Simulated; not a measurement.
Data:

InSb (zinc blende, F-43m), a = 6.5561 Å, b = 6.5561 Å, c = 6.5561 Å, α = 90.00°, β = 90.00°, γ = 90.00°; the cell used has 2 atoms.

This is the r²SCAN-relaxed structure.

Task: All from r²SCAN (plane waves, PAW), unless another level is named. Estimate the electronic character.

Result: no gap, with almost no states at the Fermi level (zero-gap or semimetallic).

Task: What about the formation energy from the elements (no fitted shifts)?

Result: -0.25 eV/atom.

Task: Predict the HSE06 gap on the r²SCAN cell.

Result: 0.26 eV (a hybrid on a coarse mesh can open a false gap in a semimetal).

Task: What about the gap with spin–orbit coupling?

Result: none (metallic).

Symmetry was held in the r²SCAN relaxation. The measured gap is 0.26 eV (E0, Γ; static lattice; as given in arXiv:2302.06325), which this level misses. The references are the lowest solids computed at this level, not always the standard phases. Spin–orbit coupling is left out wherever it is not named.

Potentials: the later of the program's two PAW sets.
